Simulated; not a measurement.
**C2H2Cl4: a spread of methods and bases**

Aim: run C2H2Cl4 under a spread of inputs, and see what each costs and gives.

The runs use an electronic-structure code, Gaussian basis; the settings change from run to run.

**1. The relaxed structure**

The structure was relaxed beforehand with PBE0-D4 in a triple-zeta def2 set.

8 atoms, charge 0, spin multiplicity 1.

Atoms are counted from 1 here; the program's logs count them from 0.

Bond lengths: Cl1–C2 1.766 Å, C2–Cl3 1.766 Å, C2–C4 1.526 Å, C2–H7 1.088 Å, C4–Cl5 1.766 Å, C4–Cl6 1.766 Å, C4–H8 1.088 Å. Angles: Cl1–C2–Cl3 109.8°, Cl1–C2–C4 110.2°, Cl1–C2–H7 108.0°, Cl3–C2–C4 110.2°, Cl3–C2–H7 108.0°, C4–C2–H7 110.5°, C2–C4–Cl5 110.2°, C2–C4–Cl6 110.2°, C2–C4–H8 110.5°, Cl5–C4–Cl6 109.8°, Cl5–C4–H8 108.0°, Cl6–C4–H8 108.0°.

**2. HF/6-31G***

Set apart from the defaults: multiplicity 3, restricted open-shell orbitals, finite nuclei.

File in.yaml:

```yaml
crystal:
  periodic: [false, false, false]
  atoms:
    - {symbol: Cl, position_ang: [-0.169968, -2.077862, 0.534391]}
    - {symbol: C, position_ang: [0.547131, -0.512904, 0.141810]}
    - {symbol: Cl, position_ang: [1.609952, -0.674943, -1.258764]}
    - {symbol: C, position_ang: [-0.547128, 0.512911, -0.141809]}
    - {symbol: Cl, position_ang: [0.169981, 2.077881, -0.534328]}
    - {symbol: Cl, position_ang: [-1.609988, 0.674909, 1.258737]}
    - {symbol: H, position_ang: [1.152835, -0.198398, 0.989104]}
    - {symbol: H, position_ang: [-1.152805, 0.198426, -0.989129]}
basis:
  gaussian: {orbitals: "6-31G*", nuclear_model: gaussian}
magnetization: {spin_polarized: false, initial_magnetization: 2}
hamiltonian: {xc: {name: HF}}
```

Launch:

```sh
> dft run in.yaml --threads 4 --pin off --events-out ev --progress --plain --max-ram 10444MiB
```

Standard output:

```text
Functional definition: HF
  name "HF"
  cite "Fock, Z. Phys. 61, 126 (1930) doi:10.1007/BF01340294"
  parent pbe
  exchange = exact_x
  correlation = 0
1025 factors; integrals over basis functions are off by at most 7.5e-4 eV
mean field evaluation 1: about -52091.7535 eV, gradient 2.9e1 eV
mean field evaluation 2: about -52091.7811 eV, gradient 2.9e1 eV
mean field evaluation 4: about -52094.6832 eV, gradient 2.7e0 eV
mean field evaluation 8: about -52094.7731 eV, gradient 2.7e-1 eV
mean field evaluation 16: about -52094.7798 eV, gradient 5.1e-3 eV
mean field evaluation 32: about -52097.6426 eV, gradient 1.0e-4 eV
mean field evaluation 64: about -52097.6318 eV, gradient 1.3e-1 eV
mean field evaluation 96: about -52097.5814 eV, gradient 6.0e-1 eV
mean field evaluation 128: about -52094.1758 eV, gradient 1.3e1 eV
mean field evaluation 160: about -52095.5831 eV, gradient 6.2e0 eV
mean field evaluation 192: about -52097.6173 eV, gradient 1.2e0 eV
mean field evaluation 224: about -52093.4303 eV, gradient 1.6e1 eV
mean field evaluation 256: about -52092.8318 eV, gradient 1.4e1 eV
mean field evaluation 288: about -52094.7797 eV, gradient 5.9e-2 eV
mean field evaluation 320: about -52097.4503 eV, gradient 2.2e0 eV
mean field -52097.64262514 eV, -1914.5530534235 hartree, gradient 1.5e-6 eV, S^2 2.000000; 8 other end points of the search recorded, 0 dependent functions left out
reference -52097.64262514 eV, -1914.5530534235 hartree; 42, 40 occupied and 68, 70 virtual orbitals, 1025 factors
Total energy: -52097.64262514 eV, -1914.5530534235 hartree
```

Wall time 14 s (4 threads of Arm Neoverse V1, shared host); peak memory 0.31 GiB.

**3. PBE/cc-pVDZ**

This run has atoms shaken by 0.03 Å.

File in.yaml:

```yaml
crystal:
  periodic: [false, false, false]
  atoms:
    - {symbol: Cl, position_ang: [-0.200380, -2.118333, 0.545361]}
    - {symbol: C, position_ang: [0.558504, -0.527494, 0.097101]}
    - {symbol: Cl, position_ang: [1.632042, -0.653827, -1.285199]}
    - {symbol: C, position_ang: [-0.578410, 0.493520, -0.143150]}
    - {symbol: Cl, position_ang: [0.179121, 2.122122, -0.610111]}
    - {symbol: Cl, position_ang: [-1.612170, 0.627758, 1.225595]}
    - {symbol: H, position_ang: [1.188892, -0.224804, 0.940182]}
    - {symbol: H, position_ang: [-1.143406, 0.219884, -0.981170]}
basis:
  gaussian: {orbitals: cc-pVDZ}
hamiltonian: {xc: {name: PBE}}
```

Same command.

Standard output:

```text
Functional definition: PBE
  name "PBE"
  cite "Perdew, Burke & Ernzerhof, Phys. Rev. Lett. 77, 3865 (1996) doi:10.1103/PhysRevLett.77.3865"
  parent pbe
  parameter kappa = 0.804
  parameter beta = 0.06672455060314922
  exchange = pbe_x(kappa = kappa, mu = beta*pi^2/3)
  correlation = pbe_c(beta = beta)
1532 factors; their error is unknown
mean field evaluation 1: about -52171.5805 eV, gradient 3.4e1 eV
mean field evaluation 2: about -52163.9441 eV, gradient 6.4e1 eV
mean field evaluation 4: about -52174.4131 eV, gradient 1.2e0 eV
mean field evaluation 8: about -52174.4219 eV, gradient 6.6e-2 eV
mean field evaluation 16: about -52174.3197 eV, gradient 4.1e-5 eV
mean field -52174.31969119 eV, -1917.3708836270 hartree, gradient 4.1e-5 eV, S^2 0.000000; 0 other end points of the search recorded, 0 dependent functions left out
reference -52174.31972307 eV, -1917.3708847986 hartree; 41, 41 occupied and 69, 69 virtual orbitals, 1532 factors
Total energy: -52174.31972307 eV, -1917.3708847986 hartree
```

Run time: 1.4 s. Hardware: 4 threads of Arm Neoverse V1, shared host.

**4. B3LYP5/STO-3G**

Set apart from the defaults: coordinates scaled by 1.25, a point charge of -1.00 e beside it, high accuracy.

File in.yaml:

```yaml
crystal:
  periodic: [false, false, false]
  atoms:
    - {symbol: Cl, position_ang: [-0.212460, -2.597327, 0.667989]}
    - {symbol: C, position_ang: [0.683914, -0.641130, 0.177262]}
    - {symbol: Cl, position_ang: [2.012439, -0.843679, -1.573455]}
    - {symbol: C, position_ang: [-0.683910, 0.641138, -0.177261]}
    - {symbol: Cl, position_ang: [0.212476, 2.597351, -0.667910]}
    - {symbol: Cl, position_ang: [-2.012485, 0.843636, 1.573421]}
    - {symbol: H, position_ang: [1.441044, -0.247997, 1.236380]}
    - {symbol: H, position_ang: [-1.441007, 0.248032, -1.236412]}
basis:
  gaussian: {orbitals: STO-3G, point_charges: [{charge: -1.00, position_ang: [5.958, -0.979, 0.344]}]}
hamiltonian: {xc: {name: B3LYP5}}
accuracy: high
```

Same command.

Standard output, shortened:

```text
Functional definition: B3LYP5
  name "B3LYP5"
  cite "Stephens, Devlin, Chabalowski & Frisch, J. Phys. Chem. 98, 11623 (1994) doi:10.1021/j100096a001"
  cite "Becke, Phys. Rev. A 38, 3098 (1988) doi:10.1103/PhysRevA.38.3098"
  cite "Lee, Yang & Parr, Phys. Rev. B 37, 785 (1988) doi:10.1103/PhysRevB.37.785"
  cite "Vosko, Wilk & Nusair, Can. J. Phys. 58, 1200 (1980) doi:10.1139/p80-159"
[...]
941 factors; integrals over basis functions are off by at most 2.5e-8 eV
[...]
mean field -51610.03564914 eV, -1896.6338275672 hartree, gradient 7.2e-8 eV, S^2 0.000000; 0 other end points of the search recorded, 0 dependent functions left out
reference -51610.03568989 eV, -1896.6338290648 hartree; 41, 41 occupied and 7, 7 virtual orbitals, 941 factors
Total energy: -51610.03568989 eV, -1896.6338290648 hartree
```

Run time: 1.5 s. Hardware: 4 threads of Arm Neoverse V1, shared host.

**5. wB97X/cc-pVDZ**

This run has multiplicity 3, high accuracy.

File in.yaml:

```yaml
crystal:
  periodic: [false, false, false]
  atoms:
    - {symbol: Cl, position_ang: [-0.169968, -2.077862, 0.534391]}
    - {symbol: C, position_ang: [0.547131, -0.512904, 0.141810]}
    - {symbol: Cl, position_ang: [1.609952, -0.674943, -1.258764]}
    - {symbol: C, position_ang: [-0.547128, 0.512911, -0.141809]}
    - {symbol: Cl, position_ang: [0.169981, 2.077881, -0.534328]}
    - {symbol: Cl, position_ang: [-1.609988, 0.674909, 1.258737]}
    - {symbol: H, position_ang: [1.152835, -0.198398, 0.989104]}
    - {symbol: H, position_ang: [-1.152805, 0.198426, -0.989129]}
basis:
  gaussian: {orbitals: cc-pVDZ}
magnetization: {spin_polarized: true, initial_magnetization: 2}
hamiltonian: {xc: {name: wB97X}}
accuracy: high
output: {forces: true}
```

Same command.

Standard output, shortened:

```text
Functional definition: wB97X
  name "wB97X"
  cite "Chai & Head-Gordon, J. Chem. Phys. 128, 084106 (2008) doi:10.1063/1.2834918"
  cite "Becke, J. Chem. Phys. 107, 8554 (1997) doi:10.1063/1.475007"
[...]
  # The coefficients of nought are those of the uniform gas.
[...]
      + exact_x_lr(omega)
[...]
      + integral(e_c_pw_opposite_spin*poly(b97_u_opposite, 1, cos1, cos2, cos3, cos4))
2640 factors; integrals over basis functions are off by at most 3.4e-9 eV
431 factors; integrals over basis functions are off by at most 1.9e-9 eV
[...]
mean field -52189.96606362 eV, -1917.9458772083 hartree, gradient 3.4e-8 eV, S^2 2.007129; 7 other end points of the search recorded, 0 dependent functions left out
[...]
reference -52189.96606129 eV, -1917.9458771227 hartree; 42, 40 occupied and 68, 70 virtual orbitals, 2640 factors
WARN: the results are in doubt because the forces break the atoms' symmetry
Total energy: -52189.96606129 eV, -1917.9458771227 hartree
Atom 0 at    -0.169968    -2.077862     0.534391 Å, force    -3.871597    -8.992050     2.004211 eV/Å
Atom 1 at     0.547131    -0.512904     0.141810 Å, force     2.575305     9.097684    -1.507440 eV/Å
Atom 2 at     1.609952    -0.674943    -1.258764 Å, force     0.301573    -0.493015    -0.537609 eV/Å
Atom 3 at    -0.547128     0.512911    -0.141809 Å, force     1.191897    -0.491441     0.008397 eV/Å
Atom 4 at     0.169981     2.077881    -0.534328 Å, force    -0.019604     1.000315    -0.266128 eV/Å
Atom 5 at    -1.609988     0.674909     1.258737 Å, force    -0.181673    -0.269947     0.349409 eV/Å
Atom 6 at     1.152835    -0.198398     0.989104 Å, force     0.269097     0.194123     0.278630 eV/Å
Atom 7 at    -1.152805     0.198426    -0.989129 Å, force    -0.264999    -0.045668    -0.329470 eV/Å
Dipole moment:    -0.063162    -0.255620     0.066432 e Å
In doubt: the forces break the atoms' symmetry
```

It took 4.1 min on 4 threads of Arm Neoverse V1, shared host; peak memory 1.6 GiB.

Largest force 9.993 eV/Å, dipole 1.30 D, ⟨S²⟩ 2.007. The log holds a warning on this run.

**6. RPA/def2-TZVPP**

Options: a point charge of 2.00 e beside it, correlated electrons set to all.

Edit in.yaml of step 5 so:

```diff
@@ -12,6 +12,4 @@
 basis:
-  gaussian: {orbitals: cc-pVDZ}
-magnetization: {spin_polarized: true, initial_magnetization: 2}
-hamiltonian: {xc: {name: wB97X}}
-accuracy: high
-output: {forces: true}
+  gaussian: {orbitals: def2-TZVPP, point_charges: [{charge: 2.00, position_ang: [6.043, -0.187, -0.478]}]}
+hamiltonian: {xc: {name: HF}}
+correlation: {method: rpa, electrons: all}
```

Same command.

Standard output:

```text
Functional definition: HF
  name "HF"
  cite "Fock, Z. Phys. 61, 126 (1930) doi:10.1007/BF01340294"
  parent pbe
  exchange = exact_x
  correlation = 0
1547 factors; integrals over basis functions are off by at most 7.9e-4 eV
mean field evaluation 1: about -52106.2264 eV, gradient 2.5e1 eV
mean field evaluation 2: about -52106.6430 eV, gradient 2.6e1 eV
mean field evaluation 4: about -52108.7745 eV, gradient 4.2e0 eV
mean field evaluation 8: about -52108.8602 eV, gradient 3.6e-1 eV
mean field evaluation 16: about -52108.8610 eV, gradient 2.3e-6 eV
mean field -52108.86100538 eV, -1914.9653212933 hartree, gradient 2.3e-6 eV, S^2 0.000000; 0 other end points of the search recorded, 0 dependent functions left out
reference -52108.86100538 eV, -1914.9653212933 hartree; 41, 41 occupied and 217, 217 virtual orbitals, 1547 factors
Total energy: -52166.68642837 eV, -1917.0903663924 hartree
```

Wall time 8 s (4 threads of Arm Neoverse V1, shared host); peak memory 0.71 GiB.

**7. PBE0/6-31G***

Set apart from the defaults: multiplicity 3, atoms shaken by 0.03 Å.

File in.yaml:

```yaml
crystal:
  periodic: [false, false, false]
  atoms:
    - {symbol: Cl, position_ang: [-0.166669, -2.093536, 0.527846]}
    - {symbol: C, position_ang: [0.572484, -0.511600, 0.132365]}
    - {symbol: Cl, position_ang: [1.632773, -0.699178, -1.260781]}
    - {symbol: C, position_ang: [-0.564265, 0.511344, -0.107534]}
    - {symbol: Cl, position_ang: [0.166015, 2.131086, -0.548166]}
    - {symbol: Cl, position_ang: [-1.598583, 0.651836, 1.273688]}
    - {symbol: H, position_ang: [1.139892, -0.159605, 1.046652]}
    - {symbol: H, position_ang: [-1.133292, 0.199699, -0.997832]}
basis:
  gaussian: {orbitals: "6-31G*"}
magnetization: {spin_polarized: true, initial_magnetization: 2}
hamiltonian: {xc: {name: PBE0}}
output: {forces: true}
```

The command is unchanged.

Standard output, shortened:

```text
Functional definition: PBE0
  name "PBE0"
  cite "Adamo & Barone, J. Chem. Phys. 110, 6158 (1999) doi:10.1063/1.478522"
  cite "Perdew, Burke & Ernzerhof, Phys. Rev. Lett. 77, 3865 (1996) doi:10.1103/PhysRevLett.77.3865"
  parent pbe
[...]
1024 factors; integrals over basis functions are off by at most 6.9e-4 eV
[...]
mean field -52170.22664050 eV, -1917.2204667888 hartree, gradient 2.4e-7 eV, S^2 2.005479; 7 other end points of the search recorded, 0 dependent functions left out
[...]
reference -52170.22666209 eV, -1917.2204675821 hartree; 42, 40 occupied and 68, 70 virtual orbitals, 1024 factors
Total energy: -52170.22666209 eV, -1917.2204675821 hartree
Atom 0 at    -0.166669    -2.093536     0.527846 Å, force     0.112038    -0.912720     0.260941 eV/Å
Atom 1 at     0.572484    -0.511600     0.132365 Å, force    -1.255415     1.468541     1.492199 eV/Å
Atom 2 at     1.632773    -0.699178    -1.260781 Å, force    -0.012120     0.437918    -0.032084 eV/Å
Atom 3 at    -0.564265     0.511344    -0.107534 Å, force    -0.910287    -7.446517    -0.202711 eV/Å
Atom 4 at     0.166015     2.131086    -0.548166 Å, force     2.786840     6.675549    -1.533588 eV/Å
Atom 5 at    -1.598583     0.651836     1.273688 Å, force    -0.378743     0.353903     0.658474 eV/Å
Atom 6 at     1.139892    -0.159605     1.046652 Å, force    -0.229623    -0.637311    -1.067365 eV/Å
Atom 7 at    -1.133292     0.199699    -0.997832 Å, force    -0.112689     0.060637     0.424134 eV/Å
Dipole moment:     0.030213     0.094636    -0.010208 e Å
```

It took 13 s on 4 threads of Arm Neoverse V1, shared host; peak memory 0.41 GiB.

Largest force 7.505 eV/Å, dipole 0.48 D, ⟨S²⟩ 2.005.

**8. revPBE0/ANO-RCC-VTZP**

This run has D4 dispersion.

File in.yaml:

```yaml
crystal:
  periodic: [false, false, false]
  atoms:
    - {symbol: Cl, position_ang: [-0.169968, -2.077862, 0.534391]}
    - {symbol: C, position_ang: [0.547131, -0.512904, 0.141810]}
    - {symbol: Cl, position_ang: [1.609952, -0.674943, -1.258764]}
    - {symbol: C, position_ang: [-0.547128, 0.512911, -0.141809]}
    - {symbol: Cl, position_ang: [0.169981, 2.077881, -0.534328]}
    - {symbol: Cl, position_ang: [-1.609988, 0.674909, 1.258737]}
    - {symbol: H, position_ang: [1.152835, -0.198398, 0.989104]}
    - {symbol: H, position_ang: [-1.152805, 0.198426, -0.989129]}
basis:
  gaussian: {orbitals: ANO-RCC-VTZP}
hamiltonian: {xc: {name: revPBE0}, dispersion: d4}
output: {forces: true}
```

Launched as before.

Standard output, shortened:

```text
Functional definition: revPBE0
  name "revPBE0"
  cite "Zhang & Yang, Phys. Rev. Lett. 80, 890 (1998) doi:10.1103/PhysRevLett.80.890"
  cite "Adamo & Barone, J. Chem. Phys. 110, 6158 (1999) doi:10.1063/1.478522"
  cite "Perdew, Burke & Ernzerhof, Phys. Rev. Lett. 77, 3865 (1996) doi:10.1103/PhysRevLett.77.3865"
[...]
1392 factors; integrals over basis functions are off by at most 1.0e-3 eV
[...]
mean field -52346.94604399 eV, -1923.7147850821 hartree, gradient 3.7e-5 eV, S^2 0.000000; 0 other end points of the search recorded, 0 dependent functions left out
[...]
reference -52346.94610241 eV, -1923.7147872292 hartree; 41, 41 occupied and 183, 183 virtual orbitals, 1392 factors
Total energy: -52347.68253439 eV, -1923.7418506054 hartree
Relativity: scalar
Atom 0 at    -0.169968    -2.077862     0.534391 Å, force    -0.052098    -0.117456     0.027162 eV/Å
Atom 1 at     0.547131    -0.512904     0.141810 Å, force     0.071518     0.087270     0.139265 eV/Å
Atom 2 at     1.609952    -0.674943    -1.258764 Å, force     0.078408    -0.014525    -0.104309 eV/Å
Atom 3 at    -0.547128     0.512911    -0.141809 Å, force    -0.071512    -0.087264    -0.139272 eV/Å
Atom 4 at     0.169981     2.077881    -0.534328 Å, force     0.052118     0.117406    -0.027183 eV/Å
Atom 5 at    -1.609988     0.674909     1.258737 Å, force    -0.078428     0.014576     0.104329 eV/Å
Atom 6 at     1.152835    -0.198398     0.989104 Å, force    -0.027567    -0.017477    -0.041030 eV/Å
Atom 7 at    -1.152805     0.198426    -0.989129 Å, force     0.027560     0.017472     0.041037 eV/Å
Dipole moment:     0.000003     0.000002    -0.000003 e Å
```

Wall time 19 s (4 threads of Arm Neoverse V1, shared host); peak memory 0.85 GiB.

Largest force 0.179 eV/Å, dipole 0.00 D.

**9. wPBEh/6-31G***

Edit in.yaml of step 8 so:

```diff
@@ -12,4 +12,4 @@
 basis:
-  gaussian: {orbitals: ANO-RCC-VTZP}
-hamiltonian: {xc: {name: revPBE0}, dispersion: d4}
+  gaussian: {orbitals: "6-31G*"}
+hamiltonian: {xc: {name: wPBEh}}
 output: {forces: true}
```

The command is unchanged.

Standard output, shortened:

```text
Functional definition: wPBEh
  name "wPBEh"
  cite "Heyd, Scuseria & Ernzerhof, J. Chem. Phys. 118, 8207 (2003) doi:10.1063/1.1564060"
  cite "Krukau, Vydrov, Izmaylov & Scuseria, J. Chem. Phys. 125, 224106 (2006) doi:10.1063/1.2404663"
  cite "Heyd & Scuseria, J. Chem. Phys. 120, 7274 (2004) doi:10.1063/1.1668634"
  cite "Ernzerhof & Perdew, J. Chem. Phys. 109, 3313 (1998) doi:10.1063/1.476928"
  cite "Perdew, Burke & Ernzerhof, Phys. Rev. Lett. 77, 3865 (1996) doi:10.1103/PhysRevLett.77.3865"
  parent pbe
[...]
1025 factors; integrals over basis functions are off by at most 7.5e-4 eV
93 factors; integrals over basis functions are off by at most 2.4e-7 eV
[...]
mean field -52178.41872969 eV, -1917.5215205135 hartree, gradient 1.7e-5 eV, S^2 0.000000; 0 other end points of the search recorded, 0 dependent functions left out
[...]
reference -52178.41875705 eV, -1917.5215215189 hartree; 41, 41 occupied and 69, 69 virtual orbitals, 1025 factors
Total energy: -52178.41875705 eV, -1917.5215215189 hartree
Atom 0 at    -0.169968    -2.077862     0.534391 Å, force    -0.115049    -0.276039     0.094930 eV/Å
Atom 1 at     0.547131    -0.512904     0.141810 Å, force     0.046712    -0.019176     0.031357 eV/Å
Atom 2 at     1.609952    -0.674943    -1.258764 Å, force     0.209840    -0.019890    -0.232371 eV/Å
Atom 3 at    -0.547128     0.512911    -0.141809 Å, force    -0.046705     0.019181    -0.031364 eV/Å
Atom 4 at     0.169981     2.077881    -0.534328 Å, force     0.115074     0.275985    -0.094946 eV/Å
Atom 5 at    -1.609988     0.674909     1.258737 Å, force    -0.209866     0.019942     0.232388 eV/Å
Atom 6 at     1.152835    -0.198398     0.989104 Å, force     0.029569     0.054876     0.072295 eV/Å
Atom 7 at    -1.152805     0.198426    -0.989129 Å, force    -0.029575    -0.054880    -0.072289 eV/Å
Dipole moment:     0.000003     0.000003    -0.000003 e Å
```

It took 2.3 s on 4 threads of Arm Neoverse V1, shared host; peak memory 0.27 GiB.

Largest force 0.314 eV/Å, dipole 0.00 D.

**10. HSE06/ANO-RCC-VTZP**

This run has multiplicity 3, restricted open-shell orbitals, D3(BJ) dispersion.

Edit in.yaml of step 9 so:

```diff
@@ -12,4 +12,5 @@
 basis:
-  gaussian: {orbitals: "6-31G*"}
-hamiltonian: {xc: {name: wPBEh}}
+  gaussian: {orbitals: ANO-RCC-VTZP}
+magnetization: {spin_polarized: false, initial_magnetization: 2}
+hamiltonian: {xc: {name: HSE06}, dispersion: d3bj}
 output: {forces: true}
```

Launched as before.

Standard output, shortened:

```text
Functional definition: HSE06
  name "HSE06"
  cite "Heyd, Scuseria & Ernzerhof, J. Chem. Phys. 118, 8207 (2003) doi:10.1063/1.1564060"
  cite "Krukau, Vydrov, Izmaylov & Scuseria, J. Chem. Phys. 125, 224106 (2006) doi:10.1063/1.2404663"
  cite "Heyd & Scuseria, J. Chem. Phys. 120, 7274 (2004) doi:10.1063/1.1668634"
  cite "Ernzerhof & Perdew, J. Chem. Phys. 109, 3313 (1998) doi:10.1063/1.476928"
  cite "Perdew, Burke & Ernzerhof, Phys. Rev. Lett. 77, 3865 (1996) doi:10.1103/PhysRevLett.77.3865"
  parent pbe
[...]
  # The whole range is PBE's own exchange, as in plane waves. The composition of these papers is wPBEh.
[...]
1392 factors; integrals over basis functions are off by at most 1.0e-3 eV
97 factors; integrals over basis functions are off by at most 2.3e-6 eV
[...]
WARN: the results are in doubt because the forces break the atoms' symmetry
Total energy: -52329.86287195 eV, -1923.0869900893 hartree
Relativity: scalar
Atom 0 at    -0.169968    -2.077862     0.534391 Å, force    -2.552911    -5.845674     1.317417 eV/Å
Atom 1 at     0.547131    -0.512904     0.141810 Å, force     0.973044     6.273774     0.020056 eV/Å
Atom 2 at     1.609952    -0.674943    -1.258764 Å, force     0.689256    -0.320652    -1.108116 eV/Å
Atom 3 at    -0.547128     0.512911    -0.141809 Å, force     0.871144    -0.811927    -0.011411 eV/Å
Atom 4 at     0.169981     2.077881    -0.534328 Å, force     0.014762     0.794750    -0.231001 eV/Å
Atom 5 at    -1.609988     0.674909     1.258737 Å, force     0.004129    -0.216316     0.065392 eV/Å
Atom 6 at     1.152835    -0.198398     0.989104 Å, force     0.087156     0.040729     0.011569 eV/Å
Atom 7 at    -1.152805     0.198426    -0.989129 Å, force    -0.086580     0.085314    -0.063904 eV/Å
Dipole moment:    -0.027825     0.066898     0.014634 e Å
In doubt: the forces break the atoms' symmetry
```

Run time: 3.8 min. Hardware: 4 threads of Arm Neoverse V1, shared host; peak memory 1.4 GiB.

Largest force 6.513 eV/Å, dipole 0.36 D. The log holds a warning on this run.

**11. All runs side by side**

| level | charge | multiplicity | geometry | functions | energy (eV) | time |
| --- | --- | --- | --- | --- | --- | --- |
| HF/6-31G* | 0 | 3 | relaxed | 110 | -52097.643 | 14 s |
| PBE/cc-pVDZ | 0 | 1 | shaken | 110 | -52174.320 | 1.4 s |
| B3LYP5/STO-3G | 0 | 1 | scaled, point charge | 48 | -51610.036 | 1.5 s |
| wB97X/cc-pVDZ | 0 | 3 | relaxed | 110 | -52189.966 | 4.1 min |
| RPA/def2-TZVPP | 0 | 1 | relaxed, point charge | 258 | -52166.686 | 8 s |
| PBE0/6-31G* | 0 | 3 | shaken | 110 | -52170.227 | 13 s |
| revPBE0/ANO-RCC-VTZP | 0 | 1 | relaxed | 224 | -52347.683 | 19 s |
| wPBEh/6-31G* | 0 | 1 | relaxed | 110 | -52178.419 | 2.3 s |
| HSE06/ANO-RCC-VTZP | 0 | 3 | relaxed | 224 | -52329.863 | 3.8 min |

**12. What came out**

| quantity | value |
| --- | --- |
| runs | 9 |
| quickest | PBE/cc-pVDZ, 1.4 s |
| slowest | wB97X/cc-pVDZ, 4.1 min |
| spread of total energies, same state and geometry | 169.3 eV |
| dipole, same state and geometry | 0.00 to 0.00 D |

In words: Run time spans a factor of 179, from PBE/cc-pVDZ to wB97X/cc-pVDZ. The jobs differ in tasks and options as well as level. Some of these runs are scalar-relativistic and others not, which shifts the totals of all-electron atoms past neon by eV; core potentials, where a basis has them, take the core out of the total altogether. At the PBE0-D4/def2-TZVP geometry and in the same state, runs without warnings or point charges leave forces up to 0.31 eV/Å (wPBEh/6-31G*).
